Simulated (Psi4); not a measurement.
# BHLYP/def2-SVP run of C4H4O (furan)

What is the vertical ionisation energy of C4H4O (furan) at BHLYP/def2-SVP? 

Program for the calculation: Psi4 1.11.

**Experimental background.**

NIST CCCBDB quotes, for the gas: dipole moment 0.66 D.

How close the calculation comes is told below.

### 1 The molecule

C4H4O: 9 atoms, total charge 0, spin state singlet. SMILES: `c1ccoc1`. The coordinates come from a PBE0-D4/def2-TZVP relaxation.

Bond lengths: C1–C2 1.427 Å, C2–C3 1.353 Å, C3–O4 1.351 Å, C1–C5 1.353 Å, O4–C5 1.351 Å, C1–H6 1.078 Å, C2–H7 1.078 Å, C3–H8 1.077 Å, C5–H9 1.077 Å. Some angles: C1–C2–C3 106.0°, C2–C1–C5 106.0°, C2–C3–O4 110.5°, C3–O4–C5 107.0°, C1–C5–O4 110.5°, C1–C2–H7 127.6°, C3–C2–H7 126.5°, C2–C1–H6 127.6°, C5–C1–H6 126.5°, C2–C3–H8 133.4°.

### 2 Energy and forces at BHLYP/def2-SVP

calc.inp

```
memory 1600 MB

molecule {
  C      0.53120201     1.84701831    -0.15873699
  C      1.54504008    -0.47016386    -1.09528526
  C     -0.00094486    -2.31453656    -0.23168042
  O     -1.89161585    -1.31789500     1.16482718
  C     -1.54447316     1.21150342     1.19222821
  H      1.25402226     3.72861862    -0.45523502
  H      3.20176297    -0.72244230    -2.25406532
  H     -0.01247219    -4.33994502    -0.43595982
  H     -2.91509152     2.29034806     2.24178210
  units au
  symmetry c1
}

set {
  basis                def2-SVP
  puream               true
  e_convergence        1e-09
  d_convergence        1e-08
  scf_type             pk
  dft_radial_points    99
  dft_spherical_points 590
}

result, w = gradient("bhhlyp", return_wfn=True)
```

Command:

```console
$ psi4 -n 1 calc.inp calc.out
```

calc.out:

```text
[...]
  Running in c1 symmetry.
[...]
  Nuclear repulsion =  161.791644032132041
[...]
  Multiplicity = 1
[...]
  Nalpha       = 18
  Nbeta        = 18
[...]
    Number of basis functions: 90
[...]
   @RKS iter   1:  -229.56507136118307   -8.61482e-02   5.72426e-03 DIIS/ADIIS
[...]
   @RKS iter  11:  -229.71685061771353   -1.56319e-12   3.76220e-09 DIIS
[...]
    Orbital Energies [Eh]
    ---------------------
    Doubly Occupied:
       1A    -19.748222     2A    -10.643790     3A    -10.643763
       4A    -10.591913     5A    -10.591427     6A     -1.245197
       7A     -0.908787     8A     -0.846769     9A     -0.686109
      10A     -0.650154    11A     -0.626519    12A     -0.532663
      13A     -0.516596    14A     -0.482558    15A     -0.471321
      16A     -0.446215    17A     -0.335008    18A     -0.276372
[...]
  @RKS Final Energy:  -229.71685061771353
   => Energetics <=
    Nuclear Repulsion Energy =            161.7916440321320408
    One-Electron Energy =                -630.6889802436456876
    Two-Electron Energy =                 255.6320729538285548
    DFT Exchange-Correlation Energy =     -16.4515873600284195
    Empirical Dispersion Energy =           0.0000000000000000
    VV10 Nonlocal Energy =                  0.0000000000000000
    Total Energy =                       -229.7168506177135328
[...]
 Multipole Moments:
 ------------------------------------------------------------------------------------
     Multipole            Electronic (a.u.)      Nuclear  (a.u.)        Total (a.u.)
 ------------------------------------------------------------------------------------
 L = 1.  Multiply by 2.5417464519 to convert [e a0] to [Debye]
 Dipole X            :         -1.2153385            1.4060030            0.1906645
 Dipole Y            :         -0.8321305            0.9627536            0.1306231
 Dipole Z            :          0.7433077           -0.8599652           -0.1166575
 Magnitude           :                                                    0.2588906
[...]
  -Total Gradient:
     Atom            X                  Y                   Z
    ------   -----------------  -----------------  -----------------
       1        0.003029724171    -0.000580474778    -0.002036820795
       2        0.001138584366     0.003478936358    -0.000487023666
       3        0.005542205754    -0.003566240119    -0.004135394067
       4       -0.008749588613    -0.006065256567     0.005383114897
       5        0.000573739180     0.007815335723     0.000339219725
       6       -0.000495408552    -0.001334116365     0.000204995353
       7       -0.001142747622     0.000190039621     0.000796168560
       8       -0.000464004622     0.001210996885     0.000447519995
       9        0.000565584065    -0.001150428033    -0.000510568158
[...]
```

Wall time 32 s (1 thread of Intel Xeon Platinum 8488C (Sapphire Rapids), shared host); peak memory 0.93 GiB.

### 3 The doublet cation: a single-point energy at UBHLYP/def2-SVP

job.json

```json
{
 "schema_name": "qcschema_input",
 "schema_version": 1,
 "molecule": {
  "schema_name": "qcschema_molecule",
  "schema_version": 2,
  "symbols": ["C", "C", "C", "O", "C", "H", "H", "H", "H"],
  "geometry": [0.53120201, 1.84701831, -0.15873699, 1.54504008, -0.47016386, -1.09528526, -0.00094486, -2.31453656, -0.23168042, -1.89161585, -1.317895, 1.16482718, -1.54447316, 1.21150342, 1.19222821, 1.25402226, 3.72861862, -0.45523502, 3.20176297, -0.7224423, -2.25406532, -0.01247219, -4.33994502, -0.43595982, -2.91509152, 2.29034806, 2.2417821],
  "molecular_charge": 1,
  "molecular_multiplicity": 2,
  "fix_symmetry": "c1",
  "fix_com": true,
  "fix_orientation": true
 },
 "driver": "energy",
 "model": {
  "method": "bhhlyp",
  "basis": "def2-SVP"
 },
 "keywords": {
  "reference": "uks",
  "puream": true,
  "e_convergence": 1e-09,
  "d_convergence": 1e-08,
  "scf_type": "pk",
  "dft_radial_points": 99,
  "dft_spherical_points": 590,
  "maxiter": 200,
  "scf_properties": ["DIPOLE", "MULLIKEN_CHARGES", "MAYER_INDICES"]
 }
}
```

Command:

```console
$ psi4 --qcschema job.json -n 1 --memory 1600MB
```

stdout:

```text
[...]
  Running in c1 symmetry.
[...]
  Nuclear repulsion =  161.791644032132041
[...]
  Multiplicity = 2
[...]
  Nalpha       = 18
  Nbeta        = 17
[...]
    Number of basis functions: 90
[...]
   @UKS iter   1:  -229.32163693067645    1.57286e-01   4.01534e-03 ADIIS/DIIS
[...]
   @UKS iter  14:  -229.39540878808228   -4.97380e-12   4.58235e-09 DIIS
[...]
   @S^2 Observed:                7.688763193E-01
[...]
    Orbital Energies [Eh]
    ---------------------
    Alpha Occupied:
       1A    -20.003771     2A    -10.943937     3A    -10.943901
       4A    -10.863692     5A    -10.863193     6A     -1.516779
       7A     -1.186014     8A     -1.132329     9A     -0.954321
      10A     -0.917097    11A     -0.880414    12A     -0.805585
      13A     -0.775055    14A     -0.742302    15A     -0.724977
      16A     -0.705699    17A     -0.595925    18A     -0.576831
    Alpha Virtual:
      19A     -0.218224    20A     -0.140351    21A     -0.073337
      22A     -0.044435    23A     -0.041269    24A     -0.018431
      25A     -0.009720    26A      0.011556    27A      0.092070
[...]
  @UKS Final Energy:  -229.39540878808228
   => Energetics <=
    Nuclear Repulsion Energy =            161.7916440321320408
    One-Electron Energy =                -621.1071983200367868
    Two-Electron Energy =                 246.2046921197365350
    DFT Exchange-Correlation Energy =     -16.2845466199140425
    Empirical Dispersion Energy =           0.0000000000000000
    VV10 Nonlocal Energy =                  0.0000000000000000
    Total Energy =                       -229.3954087880822783
[...]
 Multipole Moments:
 ------------------------------------------------------------------------------------
     Multipole            Electronic (a.u.)      Nuclear  (a.u.)        Total (a.u.)
 ------------------------------------------------------------------------------------
 L = 1.  Multiply by 2.5417464519 to convert [e a0] to [Debye]
 Dipole X            :         10.5143681          -10.4197609            0.0946072
 Dipole Y            :          7.9858420           -7.9436528            0.0421892
 Dipole Z            :         -6.7044607            6.6542926           -0.0501681
 Magnitude           :                                                    0.1150969
[...]
  Mulliken Charges: (a.u.)
   Center  Symbol    Alpha    Beta     Spin     Total
       1     C     3.01721  2.96895  0.04826  0.01384
       2     C     3.01742  2.96877  0.04865  0.01381
       3     C     3.09221  2.57787  0.51434  0.32992
       4     O     4.08252  4.15260 -0.07008 -0.23512
       5     C     3.09226  2.57785  0.51442  0.32989
       6     H     0.43317  0.43722 -0.00405  0.12962
       7     H     0.43314  0.43721 -0.00407  0.12965
       8     H     0.41603  0.43976 -0.02373  0.14421
       9     H     0.41604  0.43977 -0.02373  0.14420
   Total alpha = 18.00000, Total beta = 17.00000, Total charge =  1.00000
[...]
```

The result, in JSON:

```text
{
 "driver": "energy",
 "model": {
  "method": "bhhlyp",
  "basis": "def2-SVP"
 },
 "success": true,
 "return_result": -229.39540878808228,
 "properties": {
  "calcinfo_nbasis": 90,
  "calcinfo_nmo": 90,
  "calcinfo_nalpha": 18,
  "calcinfo_nbeta": 17,
  "calcinfo_natom": 9,
  "nuclear_repulsion_energy": 161.79164403213204,
  "return_energy": -229.39540878808228,
  "scf_one_electron_energy": -621.1071983200368,
  "scf_two_electron_energy": 246.20469211973654,
  "scf_xc_energy": -16.284546619914043,
  "scf_dipole_moment": [0.09460724253345631, 0.04218920934544901, -0.05016810522846438],
  "scf_total_energy": -229.39540878808228,
  "scf_iterations": 14
 }
}
```

Wall time 56 s (1 thread of Intel Xeon Platinum 8488C (Sapphire Rapids), shared host); peak memory 0.93 GiB.

### 4 Results

Level: BHLYP/def2-SVP.

| quantity | value |
| --- | --- |
| singlet C4H4O: total energy | -229.71685 Eh |
| singlet C4H4O: dipole moment | 0.66 D |
| singlet C4H4O: HOMO energy | -7.52 eV |
| singlet C4H4O: LUMO energy | 1.62 eV |
| singlet C4H4O: HOMO–LUMO gap | 9.14 eV |
| singlet C4H4O: largest force on an atom | 0.613 eV/Å |
| doublet cation: total energy | -229.39541 Eh |
| doublet cation: HOMO energy (highest over α and β) | -15.70 eV |
| doublet cation: LUMO energy (lowest over α and β) | -10.00 eV |
| doublet cation: ⟨S²⟩ | 0.769 |
| vertical ionisation energy (to the doublet cation) | 8.747 eV |

What this shows: The vertical ionisation energy comes to 8.75 eV (844 kJ/mol). The largest force (singlet C4H4O) is 0.61 eV/Å: the shape isn't a stationary point for this species at this level. The negative HOMO energy of the first species, 7.52 eV, lies 1.23 eV below that difference. At BHLYP/def2-SVP: The measured dipole moment is 0.66 D (NIST CCCBDB); the computed value is within 0.01 D.
